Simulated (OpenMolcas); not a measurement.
# M06-L/def2-TZVP run of CH6Si (methylsilane)

Wanted: energy and forces of CH6Si (methylsilane). 

The results are computed with OpenMolcas 26.06.

**The experiment to reproduce.**

From NIST CCCBDB, for the gas: dipole moment 0.74 D.

The results are compared with them further down.

**1. Starting point**

The species is CH6Si (8 atoms), meant as a singlet with charge 0. As SMILES, `C[SiH3]`. The coordinates come from a PBE0-D4/def2-TZVP relaxation.

Bond lengths: C1–Si2 1.871 Å, C1–H3 1.092 Å, C1–H4 1.092 Å, C1–H5 1.092 Å, Si2–H6 1.488 Å, Si2–H7 1.488 Å, Si2–H8 1.488 Å. Some angles: C1–Si2–H6 110.7°, C1–Si2–H7 110.7°, C1–Si2–H8 110.7°, Si2–C1–H3 110.8°, Si2–C1–H4 110.8°, Si2–C1–H5 110.8°, H6–Si2–H7 108.2°, H6–Si2–H8 108.2°, H7–Si2–H8 108.2°, H3–C1–H4 108.1°.

**2. Energy and forces at M06-L/def2-TZVP**

The input, struct.xyz:

```xyz
8

C     -0.181500     0.239740    -0.940300
Si     0.162420    -0.214550     0.841500
H     -1.240470     0.112510    -1.175580
H      0.395470    -0.391420    -1.619800
H      0.086600     1.280720    -1.133860
H     -0.624960     0.646220     1.765390
H      1.605560    -0.040010     1.159870
H     -0.203110    -1.633210     1.102780
```

The input, test.inp:

```
>>> EXPORT MOLCAS_PRINT=2
&GATEWAY
BasLib=$CurrDir
Coord=struct.xyz
Basis=def2-TZVP
Group=NoSym
&SEWARD
GridInput
Grid=UltraFine
End of Grid
&SCF
KSDFT=M06L
Thresholds=1e-10 1e-07 1e-07 1e-05
PrOrbitals=1 1
&ALASKA
```

The basis set def2-TZVP is read from a file made from the Basis Set Exchange's data (not shown).

Command:

```sh
$ export MOLCAS_MEM=1860
$ pymolcas test.inp > test.log
```

Log:

```text
--- Start Module: gateway ---

                                              &GATEWAY

                       available to each process: 1.9 GB of memory, 1 thread

 Basis Set     1 Label: C.DEF2-TZVP
 Basis set is read from library:.
 basistype.tbl is not found

 Basis Set     2 Label: SI.DEF2-TZVP
 Basis set is read from library:.
 basistype.tbl is not found

 Basis Set     3 Label: H.DEF2-TZVP
 Basis set is read from library:.
 basistype.tbl is not found

++    Symmetry information:
      ---------------------

                    Character Table for C1

                             E
                    a        1  x, y, xy, Rz, z, xz, Ry, yz, Rx, I
--

++    Basis set information:
      ----------------------

      Basis set label: C.DEF2-TZVP.........

      Electronic valence basis set:
      ------------------
      Associated Effective Charge   6.000000 au
      Associated Actual Charge      6.000000 au
      Nuclear Model: Point charge

      Shell  nPrim  nBasis  Cartesian Spherical Contaminant
         s      11       5        X
         p       6       3        X
         d       2       2                 X
         f       1       1                 X

      Basis set label: SI.DEF2-TZVP.........

      Electronic valence basis set:
      ------------------
      Associated Effective Charge  14.000000 au
      Associated Actual Charge     14.000000 au
      Nuclear Model: Point charge

      Shell  nPrim  nBasis  Cartesian Spherical Contaminant
         s      14       5        X
         p       9       5        X
         d       3       2                 X
         f       1       1                 X

      Basis set label: H.DEF2-TZVP.........

      Electronic valence basis set:
      ------------------
      Associated Effective Charge   1.000000 au
      Associated Actual Charge      1.000000 au
      Nuclear Model: Point charge

      Shell  nPrim  nBasis  Cartesian Spherical Contaminant
         s       5       3        X
         p       1       1        X
--

++    Molecular structure info:
      -------------------------

                    ************************************************
                    **** Cartesian Coordinates / bohr, angstrom ****
                    ************************************************

     Center  Label                x              y              z                     x              y              z
        1      C1              -0.342985       0.453043      -1.776909             -0.181500       0.239740      -0.940300
        2      SI2              0.306929      -0.405441       1.590205              0.162420      -0.214550       0.841500
        3      H3              -2.344149       0.212613      -2.221524             -1.240470       0.112510      -1.175580
[... 4 lines of this table left out ...]
        8      H8              -0.383822      -3.086320       2.083952             -0.203110      -1.633210       1.102780

                    ***************************************
                    *    InterNuclear Distances / bohr    *
                    ***************************************

               1 C1            2 SI2           3 H3            4 H4            5 H5            6 H6
    1 C1       0.000000
    2 SI2      3.535087        0.000000
    3 H3       2.064011        4.683960        0.000000
    4 H4       2.064025        4.683927        3.341972        0.000000
    5 H5       2.064029        4.683940        3.341969        3.341980        0.000000
    6 H6       5.237863        2.812116        5.766918        6.963195        5.767399        0.000000
    7 H7       5.237835        2.812124        6.963192        5.767341        5.766844        4.556077
    8 H8       5.237844        2.812123        5.767405        5.766849        6.963193        4.556086

               7 H7            8 H8
    7 H7       0.000000
    8 H8       4.556095        0.000000

                    *******************************************
                    *    InterNuclear Distances / angstrom    *
                    *******************************************

               1 C1            2 SI2           3 H3            4 H4            5 H5            6 H6
    1 C1       0.000000
    2 SI2      1.870687        0.000000
    3 H3       1.092228        2.478645        0.000000
    4 H4       1.092235        2.478627        1.768496        0.000000
    5 H5       1.092237        2.478634        1.768494        1.768500        0.000000
    6 H6       2.771758        1.488108        3.051721        3.684764        3.051976        0.000000
    7 H7       2.771743        1.488112        3.684763        3.051946        3.051682        2.410972
    8 H8       2.771748        1.488111        3.051979        3.051685        3.684763        2.410977

               7 H7            8 H8
    7 H7       0.000000
    8 H8       2.410982        0.000000

                    **************************************
                    *    Valence Bond Angles / degree    *
                    **************************************
                          Atom centers                 Phi
                      3 H3       1 C1       4 H4       108.11
                      3 H3       1 C1       5 H5       108.11
                      4 H4       1 C1       5 H5       108.11
                      6 H6       2 SI2      7 H7       108.21
                      6 H6       2 SI2      8 H8       108.21
                      7 H7       2 SI2      8 H8       108.21
--

            Nuclear Potential Energy             62.84865597 au

--- Stop Module: gateway /rc=_RC_ALL_IS_WELL_ ---

--- Start Module: seward ---

[... 50 lines left out ...]
      Nuclear repulsion energy =   62.84865597
[... 63 lines left out ...]
++ Convergence information
                                   M06L       iterations: Energy and convergence statistics
[... 17 lines left out ...]
       Convergence after  13 Iterations
--

 *****************************************************************************************************************************
 *                                             SCF/KS-DFT Program, Final results                                             *
 *                                                       Final Results                                                       *
 *****************************************************************************************************************************

::    Total KS-DFT energy                            -331.2268137653
      One-electron energy                            -609.5145293192
      Two-electron energy                             215.4390595847
      Nuclear repulsion energy                         62.8486559692
      Kinetic energy (interpolated)                   330.3505583758
      Virial theorem                                    1.0026525016
      Total spin, S(S+1)                                0.0000000000
      Total spin, S                                     0.0000000000
      Max non-diagonal density matrix element           0.0000000585
      Max non-diagonal Fock matrix element              0.0000000229

      All orbitals with orbital energies smaller than  E(LUMO)+0.5 are printed

++    Molecular orbitals:
      -------------------

      Title: RKS-DFT orbitals

      Molecular orbitals for symmetry species 1: a

          Orbital            1         2         3         4         5         6         7         8         9        10
          Energy          -65.8067  -10.0369   -5.2264   -3.5352   -3.5352   -3.5346   -0.6687   -0.4823   -0.3800   -0.3800
          Occ. No.          2.0000    2.0000    2.0000    2.0000    2.0000    2.0000    2.0000    2.0000    2.0000    2.0000

          Orbital           11        12        13        14        15        16        17        18        19        20
          Energy           -0.3053   -0.3053   -0.2981    0.0277    0.0548    0.0548    0.0787    0.0958    0.0964    0.0964
          Occ. No.          2.0000    2.0000    2.0000    0.0000    0.0000    0.0000    0.0000    0.0000    0.0000    0.0000

          Orbital           21        22        23        24        25        26        27        28        29        30
          Energy            0.1995    0.1995    0.2086    0.2086    0.2201    0.2430    0.2940    0.2941    0.3326    0.3326
          Occ. No.          0.0000    0.0000    0.0000    0.0000    0.0000    0.0000    0.0000    0.0000    0.0000    0.0000

          Orbital           31        32        33        34        35
          Energy            0.3471    0.3947    0.4419    0.4419    0.4508
          Occ. No.          0.0000    0.0000    0.0000    0.0000    0.0000

--

++    Molecular charges:
      ------------------

      Mulliken charges per centre and basis function type
      ---------------------------------------------------

                C1      SI2     H3      H4      H5      H6      H7      H8
      1s       3.2891  5.3187  0.9049  0.9049  0.9049  1.0754  1.0754  1.0754
      2px      0.9753  2.7144  0.0160  0.0084  0.0058  0.0030  0.0079  0.0014
      2pz      1.0806  2.6237  0.0075  0.0115  0.0074  0.0039  0.0014  0.0013
[... 15 lines of this table left out ...]
      N-E     -0.3147  0.3734  0.0662  0.0662  0.0662 -0.0858 -0.0858 -0.0857

      Total electronic charge=   26.000000

      Total            charge=   -0.000000
--

++    Molecular properties:
      ---------------------

      Charge (e):
                      =   -0.0000
      Dipole Moment (debye):
      Origin of the operator (angstrom)=    0.0518   -0.0685    0.2685
                   X= -1.5140E-01               Y=  1.9991E-01               Z= -7.8421E-01           Total=  8.2333E-01
      Quadrupole Moment (debye*angstrom):
      Origin of the operator (angstrom)=    0.0518   -0.0685    0.2685
                  XX= -2.2745E+01              XY=  1.3421E-02              XZ= -5.2654E-02              YY= -2.2752E+01
                  YZ=  6.9479E-02              ZZ= -2.3008E+01
      In traceless form (debye*angstrom)
                  XX=  1.3501E-01              XY=  2.0131E-02              XZ= -7.8980E-02              YY=  1.2381E-01
                  YZ=  1.0422E-01              ZZ= -2.5882E-01
--

--- Stop Module: scf /rc=_RC_ALL_IS_WELL_ ---
--- Module scf spent 47 seconds ---

--- Start Module: alaska ---

                                              &ALASKA

                       available to each process: 1.9 GB of memory, 1 thread

                     Threshold for contributions to the gradient: 1.000E-07

                    ********************************************
                    * Symmetry Adapted Cartesian Displacements *
                    ********************************************

           Irreducible representation : a
           Basis function(s) of irrep: x, y, xy, Rz, z, xz, Ry, yz, Rx, I

 Basis Label        Type   Center Phase
   1   C1           x         1     1
   2   C1           y         1     1
   3   C1           z         1     1
   4   SI2          x         2     1
   5   SI2          y         2     1
   6   SI2          z         2     1
   7   H3           x         3     1
   8   H3           y         3     1
   9   H3           z         3     1
  10   H4           x         4     1
  11   H4           y         4     1
  12   H4           z         4     1
  13   H5           x         5     1
  14   H5           y         5     1
  15   H5           z         5     1
  16   H6           x         6     1
  17   H6           y         6     1
  18   H6           z         6     1
  19   H7           x         7     1
  20   H7           y         7     1
  21   H7           z         7     1
  22   H8           x         8     1
  23   H8           y         8     1
  24   H8           z         8     1

                     No automatic utilization of translational and rotational invariance of the energy is employed.

 Rotational correction to the DFT gradient is turned off due to close-to-degeneracy problems!

 DFT contribution computed for a moving grid.

 Conventional ERI gradients!

 **************************************************
 *              Molecular gradients               *
 **************************************************

  Irreducible representation: a
 ------------------------------------------------------------------------------------------
                              X                       Y                       Z
 ------------------------------------------------------------------------------------------
  C1               -3.15319713837581E-04    4.05915856682038E-04   -1.58541325713291E-03
  SI2              -4.22261841328764E-04    5.23653321237827E-04   -2.09111359715308E-03
  H3               -2.51578868053004E-03   -5.45543717578867E-04    2.66086203891236E-04
[... 4 lines of this table left out ...]
  H8               -8.75871409720896E-04   -3.49098307896201E-03    7.09093699850283E-04
 ------------------------------------------------------------------------------------------

--- Stop Module: alaska /rc=_RC_ALL_IS_WELL_ ---
--- Module alaska spent 10 seconds ---

.##################.
.# Happy landing! #.
.##################.

    Timing: Wall=61.44 User=56.71 System=4.70
```

Run time: 62 s. Hardware: 1 thread of Arm Neoverse V1, shared host; peak memory 0.59 GiB.

**3. What came out**

Level: M06-L/def2-TZVP.

| quantity | value |
| --- | --- |
| total energy | -331.22681 Eh |
| dipole moment | 0.82 D |
| HOMO energy | -8.11 eV |
| LUMO energy | 0.75 eV |
| HOMO–LUMO gap | 8.87 eV |
| largest force on an atom | 0.190 eV/Å |

In words: Mulliken charges run from -0.31 on C1 to +0.37 on Si2; they depend strongly on the basis. The measured dipole moment is 0.74 D (NIST CCCBDB); the computed value is 0.08 D (11 %) too high.
